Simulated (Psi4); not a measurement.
# r2SCAN/aug-cc-pVDZ run of [NO3]− (nitrate)

Aim: the vertical ionisation energy of [NO3]− (nitrate) at r2SCAN/aug-cc-pVDZ, from 2 runs. 

The calculation is run with Psi4 1.11.

**What is known from experiment.**

Infrared spectroscopy of nitrate enclosed in a cationic sodium tert-butoxide cage, [Na₁₃(OtBu)₁₂]⁺, gives the antisymmetric stretch at 1401 cm⁻¹ and the out-of-plane bend at 834 cm⁻¹ [2]. With ¹⁵N these bands move down to 1369 and 815 cm⁻¹, which confirms their origin [2]. The shifts of 32 and 19 cm⁻¹ test the calculated motion of nitrogen in each mode.

Infrared spectra of UV-photolysed ices, NH₃/O₂ and a water-poor H₂O/CO₂/NH₃/O₂ mixture, show two strong nitrate bands at 1385 and 1335 cm⁻¹ once heating to 160 K has driven off the ammonia; they almost vanish in water-dominated ices [1]. In the free, trigonal planar ion the antisymmetric stretch is doubly degenerate, so the pair probably reflects a degeneracy lifted by the surroundings. A calculation on the isolated ion gives one frequency here, not two.

Raman spectroscopy of the caged ion places the symmetric stretch at 1076 cm⁻¹, unchanged by ¹⁵N [2], as expected for a mode in which nitrogen stays at rest.

All these are observed fundamentals of an ion in contact with its neighbours. Anharmonicity puts the harmonic frequencies of the stretches higher, by roughly 1 to 3%.

Sources

[1] "Origin of the 6.85 micron band near young stellar objects: The ammonium ion (NH4+) revisited" (2002, arXiv:astro-ph/0212230)
[2] "Endohedral Mixed Aggregates: Sodium Alkoxide Cages with Organic or Inorganic Central Anions and Variable Hull" (2021, doi:10.1002/chem.202100912)

This is context; the session makes no direct comparison.

## 1. Starting point

[NO3]−: 4 atoms, total charge -1, spin state singlet. SMILES: `O=[N+]([O-])[O-]`. The coordinates come from a PBE0-D4/def2-TZVPD relaxation.

Bond lengths: O1–N2 1.247 Å, N2–O3 1.247 Å, N2–O4 1.247 Å. Angles: O1–N2–O3 120.0°, O1–N2–O4 120.0°, O3–N2–O4 120.0°.

## 2. Energy and forces at r2SCAN/aug-cc-pVDZ

calc.dat

```
memory 1600 MB

molecule mol {
  -1 1
  O
  N 1 r2
  O 2 r3 1 a3
  O 2 r4 1 a4 3 d4

  r2 = 1.246587
  r3 = 1.246588
  a3 = 120.00031
  r4 = 1.246587
  a4 = 119.99979
  d4 = -179.99912
  units angstrom
  symmetry c1
  no_reorient
  no_com
}

set {
  basis aug-cc-pVDZ
  puream true
  e_convergence 1e-09
  d_convergence 1e-08
  scf_type pk
  dft_radial_points 99
  dft_spherical_points 590
}

result, w = gradient("r2scan", return_wfn=True)
oeprop(w, "DIPOLE", "WIBERG_LOWDIN_INDICES", "MAYER_INDICES")
```

Command:

```
$ psi4 -i calc.dat -o calc.out -n 1
```

calc.out:

```text
[...]
  Running in c1 symmetry.
[...]
  Nuclear repulsion =  118.372554905080776
[...]
  Multiplicity = 1
[...]
  Nalpha       = 16
  Nbeta        = 16
[...]
    Number of basis functions: 92
[...]
   @RKS iter   1:  -280.03144292912083   -8.91296e-02   9.02435e-03 DIIS/ADIIS
[...]
   @RKS iter  10:  -280.29220487665492   -1.30740e-12   2.99588e-10 DIIS
[...]
    Orbital Energies [Eh]
    ---------------------
    Doubly Occupied:
       1A    -18.761625     2A    -18.761625     3A    -18.761623
       4A    -14.210182     5A     -0.993585     6A     -0.774062
       7A     -0.774062     8A     -0.354891     9A     -0.292109
      10A     -0.265353    11A     -0.265352    12A     -0.069628
      13A     -0.069626    14A     -0.057161    15A     -0.057160
      16A      0.006318
[...]
  @RKS Final Energy:  -280.29220487665492
   => Energetics <=
    Nuclear Repulsion Energy =            118.3725549050807757
    One-Electron Energy =                -627.2247373261961911
    Two-Electron Energy =                 261.2654884444293089
    DFT Exchange-Correlation Energy =     -32.7055108999688500
    Empirical Dispersion Energy =           0.0000000000000000
    VV10 Nonlocal Energy =                  0.0000000000000000
    Total Energy =                       -280.2922048766549210
[...]
  -Total Gradient:
     Atom            X                  Y                   Z
    ------   -----------------  -----------------  -----------------
       1       -0.000001067904    -0.000010417035     0.022924097232
       2        0.000002898808     0.000006566850     0.000000975893
       3       -0.000001067481     0.019873402998    -0.011451415141
       4       -0.000000763299    -0.019863339130    -0.011464634964
[...]
 Multipole Moments:
 ------------------------------------------------------------------------------------
     Multipole            Electronic (a.u.)      Nuclear  (a.u.)        Total (a.u.)
 ------------------------------------------------------------------------------------
 L = 1.  Multiply by 2.5417464519 to convert [e a0] to [Debye]
 Dipole X            :          0.0000029           -0.0000000            0.0000028
 Dipole Y            :          0.0000054            0.0000000            0.0000054
 Dipole Z            :         -0.0000008            0.0000000           -0.0000008
 Magnitude           :                                                    0.0000062
[...]
```

It took 17 s on 1 thread of AMD EPYC 9R45 (Zen 5), shared host; peak memory 0.86 GiB.

## 3. Doublet neutral NO3: a single-point energy at U-r2SCAN/aug-cc-pVDZ

no3.xyz

```xyz
4
NO3
O      0.296520     0.524040     1.091530
N      0.000000     0.000000     0.000000
O      0.470440    -1.113360    -0.305120
O     -0.766950     0.589330    -0.786420
```

run.py

```python
import psi4

psi4.set_memory('1600 MB')
psi4.set_num_threads(1)
psi4.set_output_file('run.log', False)

with open('no3.xyz') as f:
    atoms = ''.join(f.readlines()[2:])
mol = psi4.geometry('0 2\n' + atoms + 'symmetry c1')

options = {'basis': 'aug-cc-pVDZ', 'reference': 'uks', 'puream': True, 'e_convergence': 1e-09, 'd_convergence': 1e-08, 'scf_type': 'pk', 'dft_radial_points': 99, 'dft_spherical_points': 590, 'maxiter': 100}
psi4.set_options(options)

energy_value, wavefunction = psi4.energy("R2SCAN", return_wfn=True)
print('E =', round(energy_value, 9))
```

Command:

```
$ python run.py
```

run.log:

```text
[...]
  Running in c1 symmetry.
[...]
  Nuclear repulsion =  118.372543486432107
[...]
  Multiplicity = 2
[...]
  Nalpha       = 16
  Nbeta        = 15
[...]
    Number of basis functions: 92
[...]
   @UKS iter   1:  -280.05526122458605   -1.12948e-01   5.98552e-03 ADIIS/DIIS
[...]
   @UKS iter  12:  -280.16057693798939   -3.52429e-12   1.79979e-09 DIIS
[...]
   @S^2 Observed:                7.552531875E-01
[...]
    Orbital Energies [Eh]
    ---------------------
    Alpha Occupied:
       1A    -19.104538     2A    -19.104538     3A    -19.104536
       4A    -14.512793     5A     -1.310334     6A     -1.099024
       7A     -1.099023     8A     -0.664596     9A     -0.589629
      10A     -0.576655    11A     -0.576653    12A     -0.400552
      13A     -0.400550    14A     -0.364345    15A     -0.364344
      16A     -0.338405
    Alpha Virtual:
      17A     -0.140824    18A      0.017780    19A      0.080113
      20A      0.080114    21A      0.097288    22A      0.106739
      23A      0.152544    24A      0.152546    25A      0.166819
[...]
  @UKS Final Energy:  -280.16057693798939
   => Energetics <=
    Nuclear Repulsion Energy =            118.3725434864321073
    One-Electron Energy =                -617.5050873866825896
    Two-Electron Energy =                 251.2841250828516309
    DFT Exchange-Correlation Energy =     -32.3121581205905457
    Empirical Dispersion Energy =           0.0000000000000000
    VV10 Nonlocal Energy =                  0.0000000000000000
    Total Energy =                       -280.1605769379893900
[...]
 Multipole Moments:
 ------------------------------------------------------------------------------------
     Multipole            Electronic (a.u.)      Nuclear  (a.u.)        Total (a.u.)
 ------------------------------------------------------------------------------------
 L = 1.  Multiply by 2.5417464519 to convert [e a0] to [Debye]
 Dipole X            :         -0.0000032            0.0000000           -0.0000032
 Dipole Y            :         -0.0000071            0.0000000           -0.0000071
 Dipole Z            :         -0.0000061           -0.0000000           -0.0000061
 Magnitude           :                                                    0.0000099
[...]
```

Standard output:

```text
E = -280.160576938
```

Wall time 25 s (1 thread of AMD EPYC 9R45 (Zen 5), shared host); peak memory 0.87 GiB.

## 4. Results

At r2SCAN/aug-cc-pVDZ:

```
                                                             quantity          value
                                         singlet [NO3]−: total energy  -280.29220 Eh
                                          singlet [NO3]−: HOMO energy        0.17 eV
                                          singlet [NO3]−: LUMO energy        4.21 eV
singlet [NO3]−: HOMO–LUMO gap (to an unbound level, set by the basis)        4.04 eV
                             singlet [NO3]−: largest force on an atom     1.179 eV/Å
                                    doublet neutral NO3: total energy  -280.16058 Eh
                                   doublet neutral NO3: dipole moment         0.00 D
              doublet neutral NO3: HOMO energy (highest over α and β)       -9.21 eV
               doublet neutral NO3: LUMO energy (lowest over α and β)       -7.41 eV
                                            doublet neutral NO3: ⟨S²⟩          0.755
                  vertical detachment energy (to the doublet neutral)       3.582 eV
```

Removing an electron at fixed nuclei costs 3.58 eV (83 kcal/mol). The largest force (singlet [NO3]−) is 1.18 eV/Å: the shape isn't a stationary point for this species at this level. The HOMO (singlet [NO3]−) lies at positive energy, 0.17 eV, as semi-local functionals often give for anions; only total energies tell whether the electron is bound.
